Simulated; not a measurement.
# HSE06/def2-TZVPP run of SO2 (sulfur dioxide)

What is the vertical ionisation energy of SO2 (sulfur dioxide) at HSE06/def2-TZVPP? 

The calculation is run with an electronic-structure code.

41 further runs of the same task are left out: 1 that didn't finish, 40 set aside as unsound or not needed.

**Experimental background.**

NIST CCCBDB quotes, for the gas: vertical ionisation energy 12.5 eV.

The results are compared with them further down.

## 1. The molecule

SO2 has 3 atoms, charge 0, and is taken as a singlet. As SMILES, `O=S=O`. Geometry: relaxed at PBE0-D4/def2-TZVP.

Bond lengths: O1–S2 1.431 Å, S2–O3 1.431 Å. Angles: O1–S2–O3 118.9°.

## 2. The energy at HSE06/def2-TZVPP

Input file job.yaml:

```yaml
crystal:
  periodic: [false, false, false]
  atoms:
    - {symbol: O, position_ang: [-0.974420, 0.645900, -0.459510]}
    - {symbol: S, position_ang: [0.269520, 0.357380, 0.186790]}
    - {symbol: O, position_ang: [0.704900, -1.003280, 0.272720]}
basis:
  gaussian:
    orbitals: def2-TZVPP
hamiltonian:
  xc: {name: HSE06}
accuracy: high
output:
  orbitals: {seedname: orbitals}
```

Launch:

```
$ dft run job.yaml --threads 1 --pin off --max-ram 3480MiB --events-out events.jsonl --progress --plain --runs-dir runs
```

Standard output:

```text
Warning: RAYON_NUM_THREADS=1 ignored (pool sized by the plan → 1); use --threads N
Functional definition: HSE06
  name "HSE06"
  parameter a = 0.25
  parameter omega = 0.11/bohr
  exchange = pbe_x - a*pbe_x_sr(omega) + a*exact_x_sr(omega)
  correlation = pbe_c
1620 factors; integrals over basis functions are off by at most 3.2e-9 eV
66 factors; integrals over basis functions are off by at most 2.5e-9 eV
mean field evaluation 1: about -14915.4261 eV, gradient 6.7e1 eV
mean field evaluation 2: about -14890.8896 eV, gradient 1.3e2 eV
mean field evaluation 4: about -14922.6585 eV, gradient 2.3e0 eV
mean field evaluation 8: about -14922.6716 eV, gradient 8.5e-2 eV
mean field evaluation 16: about -14922.6716 eV, gradient 8.1e-6 eV
mean field -14922.67163276 eV, -548.3980675538 hartree, gradient 1.2e-8 eV, S^2 0.000000; 0 other end points of the search recorded, 0 dependent functions left out
reference -14922.67163482 eV, -548.3980676295 hartree; 16, 16 occupied and 88, 88 virtual orbitals, 1620 factors
Total energy: -14922.67163482 eV, -548.3980676295 hartree
```

It took 5.1 s on 1 thread of Arm Neoverse V1, shared host; peak memory 0.25 GiB.

## 3. The doublet cation at the same level

Input file in.yaml:

```yaml
crystal:
  periodic: [false, false, false]
  atoms:
    - {symbol: O, position_ang: [-0.974420, 0.645900, -0.459510]}
    - {symbol: S, position_ang: [0.269520, 0.357380, 0.186790]}
    - {symbol: O, position_ang: [0.704900, -1.003280, 0.272720]}
basis:
  gaussian: {orbitals: def2-TZVPP}
total_charge: 1
hamiltonian: {xc: {name: HSE06}}
magnetization: {spin_polarized: true, initial_magnetization: 1}
output: {orbitals: {seedname: orbitals}}
accuracy: high
```

Launch:

```
$ dft run in.yaml --threads 1 --pin off --max-ram 3480MiB --events-out events.jsonl --progress --plain --runs-dir runs
```

Standard output, shortened:

```text
Warning: RAYON_NUM_THREADS=1 ignored (pool sized by the plan → 1); use --threads N
[... 6 set-up lines as earlier in the session ...]
1620 factors; integrals over basis functions are off by at most 3.2e-9 eV
66 factors; integrals over basis functions are off by at most 2.5e-9 eV
mean field evaluation 1: about -14892.4851 eV, gradient 7.2e1 eV
mean field evaluation 2: about -14818.5143 eV, gradient 1.6e2 eV
mean field evaluation 4: about -14909.9372 eV, gradient 6.0e0 eV
mean field evaluation 8: about -14910.3190 eV, gradient 7.2e-1 eV
mean field evaluation 16: about -14910.3217 eV, gradient 2.0e-3 eV
mean field evaluation 32: about -14909.6841 eV, gradient 8.3e0 eV
mean field -14910.32166610 eV, -547.9442146502 hartree, gradient 1.3e-8 eV, S^2 0.761356; 2 other end points of the search recorded, 0 dependent functions left out
reference -14910.32166807 eV, -547.9442147225 hartree; 16, 15 occupied and 88, 89 virtual orbitals, 1620 factors
Total energy: -14910.32166807 eV, -547.9442147225 hartree
```

It took 11 s on 1 thread of Arm Neoverse V1, shared host; peak memory 0.34 GiB.

## 4. What came out

At HSE06/def2-TZVPP:

| quantity | value |
| --- | --- |
| singlet SO2: total energy | -548.39807 Eh |
| singlet SO2: HOMO energy | -9.11 eV |
| singlet SO2: LUMO energy | -3.74 eV |
| singlet SO2: HOMO–LUMO gap | 5.37 eV |
| doublet cation: total energy | -547.94421 Eh |
| doublet cation: HOMO energy (highest over α and β) | -18.26 eV |
| doublet cation: LUMO energy (lowest over α and β) | -15.60 eV |
| doublet cation: ⟨S²⟩ | 0.761 |
| vertical ionisation energy (to the doublet cation) | 12.350 eV |

**Reading.** The vertical ionisation energy comes to 12.35 eV (285 kcal/mol). The negative HOMO energy of the first species, 9.11 eV, lies 3.24 eV below that difference. The measured vertical value is 12.50 eV (NIST CCCBDB): this level is 0.15 eV (1.2 %) too low.
